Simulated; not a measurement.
With PBE in a plane-wave PAW code, Si2W in the MoSi2 or CaC2 type structure (I4/mmm) relaxes to a = 3.229 Å, c = 7.868 Å. Against the elements it lies at -0.34 eV/atom, with no fitted shifts.

Electronic character: metallic (no gap).

Measured, for comparison: a (Å) 3.214 [temperature not stated; as given in Orest Pavlosiuk, Przemysław Wojciech Swatek, Jian-Ping Wang et al., Physical review. B. (2022), arXiv:2202.05362] against 3.229; c (Å) 7.831 [temperature not stated; as given in Orest Pavlosiuk, Przemysław Wojciech Swatek, Jian-Ping Wang et al., Physical review. B. (2022), arXiv:2202.05362] against 7.868; ΔH_f (eV/atom) -0.28 [room temperature; 298 K; as given in Amanda Wang, Ryan Kingsbury, Matthew McDermott et al., Scientific Reports (2021), doi:10.1038/s41598-021-94550-5] against -0.34. The calculation is for a static lattice.

The PBE relaxation kept the symmetry of its start. No spin polarisation was allowed. The references are the lowest solids computed at this level, not always the standard phases. Spin–orbit coupling is left out wherever it is not named.

Potentials: the earlier of the program's two PAW sets.
